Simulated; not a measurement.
# How hard is it to compress?

Candidates compared on computed values. Bulk modulus and its pressure derivative give the pressure that a small compression needs; a soft, simple solid makes a sensitive pressure gauge, a stiff one a good anvil or seat.

fcc Au serves as the reference. Hydrostatic compression by 3 % of the volume (V₀/V = 1.0309), no change of phase.

### Data

Methods, by column: B₀, B₀′: r²SCAN, Birch–Murnaghan fit of energy against volume; volume per atom: r²SCAN, relaxed cell.

Definitions used: linear estimate = B₀ × compression; P = (B₀/B₀′)[(V₀/V)^B₀′ − 1]; modulus under load = B₀ + B₀′P; relative pressure = P/P_ref.

| crystal | B₀ (GPa) | B₀′ | V (Å³/atom) | measured B₀ (GPa) | linear estimate (GPa) | Murnaghan pressure (GPa) | modulus there (GPa) | pressure (relative) |
|---|---|---|---|---|---|---|---|---|
| WSi2 (I4/mmm) | 232 | 4.4 | 13.41 | – | 7.0 | 7.555 | 265 | 1.48 |
| MgO (rock salt) | 167 | 4.1 | 9.29 | 170 | 5.0 | 5.413 | 189 | 1.06 |
| fcc Au, reference | 153 | 5.9 | 17.53 | 182 | 4.6 | 5.100 | 183 | 1.00 |
| CoSi (P2₁3) | 244 | 4.8 | 10.52 | – | 7.3 | 7.995 | 282 | 1.57 |
| PtGe (Pnma) | 158 | 5.8 | 16.41 | – | 4.7 | 5.259 | 189 | 1.03 |
| Li2Ga (Cmcm, oS12) | 34.4 | 4.2 | 15.25 | – | 1.0 | 1.117 | 39.1 | 0.22 |
| α-quartz SiO2 | 39.3 | 4.7 | 12.62 | – | 1.2 | 1.286 | 45.3 | 0.25 |
| TaSi2 (P6₂22) | 194 | 4.4 | 14.41 | – | 5.8 | 6.317 | 222 | 1.24 |
| VSi2 (P6₂22) | 187 | 4.4 | 12.49 | – | 5.6 | 6.089 | 214 | 1.19 |
| TiSi2 (Cmcm) | 130 | 4.3 | 14.16 | – | 3.9 | 4.227 | 148 | 0.83 |

Runs started from generated or typed cells of the structure named: WSi2; MgO; fcc Au; CoSi; PtGe; TaSi2; TiSi2. Not checked to be the ambient phase: Li2Ga (Cmcm, oS12). Of the phases: C49 TiSi2 is the metastable form in films. Magnetic at some levels of our runs and not at others: VSi2. Run without spin polarisation: CoSi, VSi2. Spin–orbit coupling is left out unless named.

### Worked example

Arithmetic for TiSi2:

- linear estimate: 130 × 3/100 = 3.9 GPa
- P = (130/4.3) × (1.0309^4.3 − 1) = 4.227 GPa
- modulus there: 130 + 4.3 × 4.227 = 148 GPa
- relative pressure: 4.227/5.100 = 0.83

The steps for fcc Au:

1. linear estimate: 153 × 3/100 = 4.6 GPa
2. P = (153/5.9) × (1.0309^5.9 − 1) = 5.100 GPa
3. modulus there: 153 + 5.9 × 5.100 = 183 GPa

### Result

Ranking by relative pressure, highest first: CoSi (1.57 ± 0.079) ≈ WSi2 (1.48 ± 0.075), TaSi2 (1.24 ± 0.062) ≈ VSi2 (1.19 ± 0.060), MgO (1.06 ± 0.053) ≈ PtGe (1.03 ± 0.052) ≈ fcc Au (1.00 ± 0.050), TiSi2 (0.83 ± 0.042), α-quartz SiO2 (0.25 ± 0.013), Li2Ga (Cmcm, oS12) (0.22 ± 0.011). The ± follows from allowances picked for this note (B₀ 5 %, B₀′ 0.4), carried to first order and added in quadrature, each row's own inputs moving alone; ≈ joins neighbours closer than their two ± added in quadrature.

The usual expectation is that B₀ falls with volume per atom (a modulus is an energy per volume, so compact lattices are stiff). These rows show that weakly (rank correlation −0.43 over 10 rows).

B₀, computed minus measured: MgO −2 %, fcc Au −16 %. The miss passes 2.5 times the allowance (10 % at least for gaps, and where none is set) for fcc Au; the cause may lie in the method, in the phase or state computed, or in the measured entry.

### Caveats

B₀′ is the least certain number of such a fit, often by half a unit. Where several phases of a formula are at hand, those over 0.1 eV/atom above the lowest were not drawn (by r²SCAN where it compared them, else by the largest value; a layered or molecular lowest phase counts only with a dispersion term); other phases could lie lower still. Rows were sampled with a lean to familiar crystals, related or not, whatever their agreement with measurement; tables with many equal figures were not kept. Limits of the draw: no layered crystals, B₀′ of 2 to 8; no unfamiliar magnets, and cubic perovskites only if shown or known to be stable. As a rule kept out of such tables: 4f compounds, open-shell compounds run without a Hubbard term, cells found unstable in the tests at hand, cells close to a higher symmetry, and runs set to a pressure or over 12 % in volume from the crystal's fullest run. A dash marks a value that is not given here.

A measured value of the kinds listed is shown where the reference table holds a checked lead value of that kind for the structure, not marked there as doubtful, approximate or recalled, whatever its agreement with ours; values from the Materials Project, the COD, web pages and sources after 2024 are not used, and direct gaps only where our runs find the gap direct. Sources of the measured entries: MgO B₀ (static lattice; 0 K value with the zero-point phonon effect removed), fcc Au B₀ (static lattice; 0 K value with the zero-point phonon effect removed), as given in Mejia-Rodriguez et al. 2018, arXiv:1807.09216.
